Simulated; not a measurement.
Rock-salt BaSe, treated with revPBE (PAW).

Numerical settings: plane-wave cutoff 520 eV, 10×10×10 k mesh, Fermi–Dirac smearing 0.01 eV, scalar-relativistic PAW data made under PBE.

Results at a series of volumes:

```tsv
V (Å³/atom)	E − E_lowest (meV/atom)	P (GPa)
35.725	15.58	2.318
36.485	6.65	1.459
37.245	1.60	0.688
38.005	0.00	-0.003
38.765	1.51	-0.622
39.525	5.80	-1.178
40.285	12.60	-1.677
```

### Question
Estimate the bulk modulus from the pressures at 37.245 and 38.765 Å³/atom, and compare it with a fit to all energies.

### Answer
B = −V dP/dV. Between V = 37.245 and 38.765 Å³/atom, dP/dV = (-0.622 − (0.688))/(38.765 − 37.245) = -0.862 GPa per Å³/atom; at the midpoint 38.005 Å³/atom this gives B ≈ 32.8 GPa. The third-order Birch–Murnaghan fit gives V0 = 38.002 Å³/atom, B0 = 32.7 GPa, B′ = 4.4, which lies within 1 % of that estimate.

Measured, for comparison: equilibrium volume per atom 35.85 Å³/atom (room temperature, not corrected to a static lattice; as tabulated in Lucero et al. (2012), arXiv:1111.4515). Computed (rounded) less measured: equilibrium volume per atom +6.0 %.

Spin–orbit coupling is not included.

Computed values are for the static lattice.

Computing time: about 80 core-seconds (a rough figure).

The program is a code for electronic structure.
